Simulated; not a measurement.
**BP+ (quartet): one geometry, many settings at distance B1–P2 = 2.275 Å**

Aim: run BP+ (quartet) at one geometry under a spread of methods and options, and see what each costs and gives.

The runs use an electronic-structure code, Gaussian basis; the settings change from run to run.

15 further runs of the same task are left out: 9 that didn't finish, 6 set aside as unsound or not needed. Runs told in other sessions of the task aren't counted.

### 1 The system

The geometry derives from a PBE0/def2-TZVP stationary point (not a proven minimum). One bond is set to the value named and the two fragments are kept rigid.

2 atoms, charge 1, spin multiplicity 4.

Atoms are counted from 1 here; the program's logs count them from 0.

No contacts short enough for the rule that draws bonds.

### 2 MRCISD+Q(relaxed)(7,6)/cc-pVDZ

in.yaml reads:

```yaml
crystal:
  periodic: [false, false, false]
  atoms:
    - {symbol: B, position_ang: [0.000000, 0.000000, 0.000000]}
    - {symbol: P, position_ang: [0.000000, 0.000000, 2.275000]}
basis:
  gaussian: {orbitals: cc-pVDZ}
total_charge: 1
magnetization: {spin_polarized: false, initial_magnetization: 3}
correlation: {method: fic_mrcisd_q_relaxed, electrons: valence, active_space: {window: {electrons: 7, orbitals: 6}, states: [{multiplicity: 4, weights: [1, 0.5, 1]}, {multiplicity: 6, weights: [1]}], root: 0}}
scf: {lower_state_search: full}
```

Command:

```
> dft run in.yaml --threads 1 --pin off --events-out ev --progress --plain --max-ram 2393MiB
```

What it wrote, cut to the lines that bear on the results:

```text
Functional definition: HF
  name "HF"
  cite "Fock, Z. Phys. 61, 126 (1930) doi:10.1007/BF01340294"
  parent pbe
[...]
573 factors; integrals over basis functions are off by at most 1.1e-7 eV
[...]
mean field -9931.54249646 eV, -364.9774549035 hartree, gradient 6.3e-6 eV, S^2 3.750000; 12 other end points of the search recorded, 0 dependent functions left out
reference -9931.54249646 eV, -364.9774549035 hartree; 11, 8 occupied and 21, 24 virtual orbitals, 573 factors
state -9931.93012792 eV, -364.9917000969 hartree
state -9929.92037999 eV, -364.9178432228 hartree
state -9929.26893264 eV, -364.8939029743 hartree
contracted CI cycle   1: correlation 0.00000000 eV, 0.0000000000 hartree, residual 1.16e1 eV
contracted CI cycle   2: correlation -3.26007700 eV, -0.1198056201 hartree, residual 2.89e0 eV
contracted CI cycle   3: correlation -3.50309137 eV, -0.1287362332 hartree, residual 1.54e0 eV
contracted CI cycle   4: correlation -3.57708584 eV, -0.1314554801 hartree, residual 6.71e-1 eV
contracted CI cycle   5: correlation -3.58874739 eV, -0.1318840340 hartree, residual 3.18e-1 eV
contracted CI cycle   6: correlation -3.59154706 eV, -0.1319869201 hartree, residual 1.34e-1 eV
contracted CI cycle   7: correlation -3.59206079 eV, -0.1320057994 hartree, residual 5.55e-2 eV
contracted CI cycle   8: correlation -3.59216082 eV, -0.1320094753 hartree, residual 2.72e-2 eV
[...]
contracted CI cycle  25: correlation -3.11767254 eV, -0.1145723527 hartree, residual 2.31e-3 eV
contracted CI cycle  26: correlation -3.11767458 eV, -0.1145724275 hartree, residual 1.94e-2 eV
contracted CI cycle  27: correlation -3.11767237 eV, -0.1145723464 hartree, residual 1.74e-3 eV
contracted CI cycle  28: correlation -3.11767247 eV, -0.1145723499 hartree, residual 8.75e-4 eV
contracted CI cycle  29: correlation -3.11767249 eV, -0.1145723507 hartree, residual 3.94e-4 eV
state -9929.26893264 eV, -364.8939029743 hartree; corrected -9932.68069928 eV, -365.0192830856 hartree
state -9928.67758549 eV, -364.8721713674 hartree
contracted CI cycle   1: correlation 0.00000000 eV, 0.0000000000 hartree, residual 1.04e1 eV
contracted CI cycle   2: correlation -2.55963773 eV, -0.0940649516 hartree, residual 1.92e0 eV
contracted CI cycle   3: correlation -2.66194104 eV, -0.0978245290 hartree, residual 6.35e-1 eV
contracted CI cycle   4: correlation -2.67436593 eV, -0.0982811351 hartree, residual 2.97e-1 eV
contracted CI cycle   5: correlation -2.67734502 eV, -0.0983906148 hartree, residual 1.27e-1 eV
contracted CI cycle   6: correlation -2.67801161 eV, -0.0984151114 hartree, residual 5.85e-2 eV
contracted CI cycle   7: correlation -2.67813545 eV, -0.0984196625 hartree, residual 2.38e-2 eV
contracted CI cycle   8: correlation -2.67815396 eV, -0.0984203426 hartree, residual 7.65e-3 eV
contracted CI cycle   9: correlation -2.67815590 eV, -0.0984204141 hartree, residual 2.48e-3 eV
contracted CI cycle  10: correlation -2.67815609 eV, -0.0984204210 hartree, residual 7.56e-4 eV
state -9928.67758549 eV, -364.8721713674 hartree; corrected -9931.56624883 eV, -364.9783277870 hartree
Total energy: -9935.97435585 eV, -365.1403227320 hartree
```

Wall time 2.9 s (1 thread of Intel Xeon at 2.80GHz, shared host).

From the report: 28 determinants; active occupations (of the averaged states) 1.99, 1.54, 1.00, 1.00, 0.81, 0.65.

### 3 MRCISD+Q(relaxed)(3,6)/cc-pVDZ

in.yaml reads:

```yaml
crystal:
  periodic: [false, false, false]
  atoms:
    - {symbol: B, position_ang: [0.000000, 0.000000, 0.000000]}
    - {symbol: P, position_ang: [0.000000, 0.000000, 2.275000]}
basis:
  gaussian: {orbitals: cc-pVDZ}
total_charge: 1
magnetization: {spin_polarized: false, initial_magnetization: 3}
correlation: {method: fic_mrcisd_q_relaxed, electrons: outside_noble_gas, active_space: {window: {electrons: 3, orbitals: 6}}}
scf: {lower_state_search: light}
```

Launched as before.

What it wrote, cut to the lines that bear on the results:

```text
Functional definition: HF
  name "HF"
  cite "Fock, Z. Phys. 61, 126 (1930) doi:10.1007/BF01340294"
  parent pbe
[...]
327 factors; integrals over basis functions are off by at most 7.4e-4 eV
[...]
mean field -9931.54248009 eV, -364.9774543020 hartree, gradient 6.3e-6 eV, S^2 3.750000; 6 other end points of the search recorded, 0 dependent functions left out
reference -9931.54248009 eV, -364.9774543020 hartree; 11, 8 occupied and 21, 24 virtual orbitals, 327 factors
state -9931.81141851 eV, -364.9873376069 hartree
contracted CI cycle   1: correlation 0.00000000 eV, 0.0000000000 hartree, residual 1.19e1 eV
contracted CI cycle   2: correlation -3.42970358 eV, -0.1260392818 hartree, residual 2.93e0 eV
contracted CI cycle   3: correlation -3.66417537 eV, -0.1346559613 hartree, residual 1.46e0 eV
contracted CI cycle   4: correlation -3.72094286 eV, -0.1367421280 hartree, residual 7.19e-1 eV
contracted CI cycle   5: correlation -3.73364599 eV, -0.1372089593 hartree, residual 2.79e-1 eV
contracted CI cycle   6: correlation -3.73553086 eV, -0.1372782269 hartree, residual 1.21e-1 eV
contracted CI cycle   7: correlation -3.73593325 eV, -0.1372930146 hartree, residual 5.74e-2 eV
contracted CI cycle   8: correlation -3.73602766 eV, -0.1372964841 hartree, residual 2.24e-2 eV
contracted CI cycle   9: correlation -3.73604251 eV, -0.1372970299 hartree, residual 9.42e-3 eV
contracted CI cycle  10: correlation -3.73604512 eV, -0.1372971259 hartree, residual 3.56e-3 eV
contracted CI cycle  11: correlation -3.73604547 eV, -0.1372971385 hartree, residual 1.23e-3 eV
contracted CI cycle  12: correlation -3.73604551 eV, -0.1372971400 hartree, residual 4.82e-4 eV
state -9931.81141851 eV, -364.9873376069 hartree; corrected -9936.01133363 eV, -365.1416816404 hartree
Total energy: -9936.01133363 eV, -365.1416816404 hartree
```

Run time: 1.4 s. Hardware: 1 thread of Intel Xeon at 2.80GHz, shared host.

From the report: 8 determinants; active occupations 0.99, 0.99, 0.98, 0.02, 0.01, 0.01.

### 4 CCSDT/cc-pVDZ

in.yaml reads:

```yaml
crystal:
  periodic: [false, false, false]
  atoms:
    - {symbol: B, position_ang: [0.000000, 0.000000, 0.000000]}
    - {symbol: P, position_ang: [0.000000, 0.000000, 2.275000]}
basis:
  gaussian: {orbitals: cc-pVDZ}
total_charge: 1
magnetization: {spin_polarized: false, initial_magnetization: 3}
hamiltonian: {xc: {name: PBE}}
correlation: {method: ccsdt, electrons: all}
```

The command is unchanged.

What it wrote, cut to the lines that bear on the results:

```text
Functional definition: PBE
  name "PBE"
  cite "Perdew, Burke & Ernzerhof, Phys. Rev. Lett. 77, 3865 (1996) doi:10.1103/PhysRevLett.77.3865"
  parent pbe
[...]
573 factors; integrals over basis functions are off by at most 1.1e-7 eV
[...]
mean field -9945.19753533 eV, -365.4792683265 hartree, gradient 1.0e-6 eV, S^2 3.750000; 1 other end points of the search recorded, 0 dependent functions left out
[...]
reference -9930.93406522 eV, -364.9550954680 hartree; 11, 8 occupied and 21, 24 virtual orbitals, 573 factors
second order -3.76327823 eV of doubles, -0.49720728 eV of singles
cycle   1  -4.51498684 eV  change   -2.6e-1 eV  update   1.1e-1
[...]
cycle  17  -5.14700917 eV  change    4.3e-7 eV  update   1.1e-6
Total energy: -9936.08107439 eV, -365.1442445662 hartree
```

Wall time 12 s (1 thread of Intel Xeon at 2.80GHz, shared host); peak memory 0.28 GiB.

From the report: correlation -5.1470 eV; T1 0.028; largest double amplitude 0.11. The orbitals are Kohn-Sham ones, so correlation energy and T1 don't compare with those on Hartree-Fock orbitals.

### 5 CCSDT(Q)/6-31G*

in.yaml reads:

```yaml
crystal:
  periodic: [false, false, false]
  atoms:
    - {symbol: B, position_ang: [0.000000, 0.000000, 0.000000]}
    - {symbol: P, position_ang: [0.000000, 0.000000, 2.275000]}
basis:
  gaussian: {orbitals: "6-31G*"}
total_charge: 1
magnetization: {spin_polarized: true, initial_magnetization: 3}
hamiltonian: {xc: {name: r2SCAN}}
correlation: {method: ccsdt_q, electrons: outside_noble_gas}
output: {forces: true}
```

Launched as before.

What it wrote, cut to the lines that bear on the results:

```text
Functional definition: r2SCAN
  name "r2SCAN"
  cite "Furness, Kaplan, Ning, Perdew & Sun, J. Phys. Chem. Lett. 11, 8208 (2020) doi:10.1021/acs.jpclett.0c02405"
  cite "Furness, Kaplan, Ning, Perdew & Sun, J. Phys. Chem. Lett. 11, 9248 (2020) doi:10.1021/acs.jpclett.0c03077"
  parent r2scan
[...]
537 factors; integrals over basis functions are off by at most 9.0e-8 eV
[...]
mean field -9948.84056148 eV, -365.6131470682 hartree, gradient 3.6e-6 eV, S^2 3.764290; 1 other end points of the search recorded, 0 dependent functions left out
6 core orbitals not correlated: weight in the atoms' cores, before any rotation towards them, 1.000 or more for the frozen orbitals, at most 0.000 for the correlated occupied ones
reference -9930.69717704 eV, -364.9463899880 hartree; 5, 2 occupied and 23, 26 virtual orbitals, 537 factors
second order -3.19629212 eV of doubles, -0.24500660 eV of singles
cycle   1  -3.74643079 eV  change   -3.1e-1 eV  update   1.1e-1
[...]
cycle  19  -4.35452702 eV  change    9.2e-8 eV  update   3.7e-7
perturbative correction -0.01400545 eV, -0.0005146907 hartree
[...]
Total energy: -9935.06570951 eV, -365.1069305950 hartree
Atom 0 at     0.000000     0.000000     0.000000 Å, force     0.000000    -0.000000     1.549762 eV/Å
Atom 1 at     0.000000     0.000000     2.275000 Å, force    -0.000000     0.000000    -1.549762 eV/Å
Dipole moment:    -0.000000    -0.000000    -0.595164 e Å
```

It took 26 s on 1 thread of Intel Xeon at 2.80GHz, shared host; peak memory 0.36 GiB.

From the report: ⟨S²⟩ of the determinant 3.764 (pure quartet: 3.75); correlation -4.3685 eV; T1 0.036; largest double amplitude 0.11. The orbitals are Kohn-Sham ones, so correlation energy and T1 don't compare with those on Hartree-Fock orbitals.

### 6 All runs side by side

Where basis and cores are those of an earlier FCI/cc-pVDZ run (-9935.9160 eV), and the records show the same count of frozen orbitals and kind of state, the miss against it is given; a blank cell means that this couldn't be shown.

| level | correlated | functions | energy (eV) | from FCI (meV) | time |
| --- | --- | --- | --- | --- | --- |
| MRCISD+Q(relaxed)(7,6)/cc-pVDZ (lowest root of an average) | valence | 32 | -9935.9744 |  | 2.9 s |
| MRCISD+Q(relaxed)(3,6)/cc-pVDZ | outside noble gas | 32 | -9936.0113 | -95.3 | 1.4 s |
| CCSDT/cc-pVDZ (on PBE orbitals) | all | 32 | -9936.0811 |  | 12 s |
| CCSDT(Q)/6-31G* (on r2SCAN orbitals) | outside noble gas | 34 | -9935.0657 |  | 26 s |

### 7 Outcome

| quantity | value |
| --- | --- |
| runs | 4 |
| quickest | MRCISD+Q(relaxed)(3,6)/cc-pVDZ, 1.4 s |
| slowest | CCSDT(Q)/6-31G* (on r2SCAN orbitals), 26 s |

**Reading.** Total energies in different bases, with other cores or another treatment of relativity can't be set against each other. CCSDT(Q)/6-31G* (on r2SCAN orbitals) took 18 times as long as MRCISD+Q(relaxed)(3,6)/cc-pVDZ; the jobs differ in more than the method.
